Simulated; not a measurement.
Results of r²SCAN-D4 (plane waves, PAW) for rock-salt ScN.

Numerical settings: plane-wave cutoff 560 eV, 14×14×14 k mesh, Fermi–Dirac smearing 0.01 eV, scalar-relativistic PAW data made under PBE.

The cell is scaled about its equilibrium volume:

| V (Å³/atom) | P (GPa) | direct gap at Γ (eV) | smallest gap on the k mesh (eV) |
|---|---|---|---|
| 10.589 | 15.23 | 2.918 | 0.184 |
| 10.814 | 9.63 | 2.890 | 0.230 |
| 11.040 | 4.58 | 2.860 | 0.272 |
| 11.265 | 0.02 | 2.830 | 0.311 |
| 11.490 | -4.11 | 2.800 | 0.347 |
| 11.716 | -7.83 | 2.768 | 0.380 |
| 11.941 | -11.20 | 2.737 | 0.410 |

The fundamental gap (0.31 eV at the equilibrium volume, with added k points) lies elsewhere than Γ–Γ.

Measured, for comparison: band gap 0.9 ± 0.1 eV (temperature not stated, not corrected to a static lattice, indirect Γ-X, our sources range from 0.90 to 1.30; as tabulated in Qteish et al. (2006), arXiv:cond-mat/0611435).
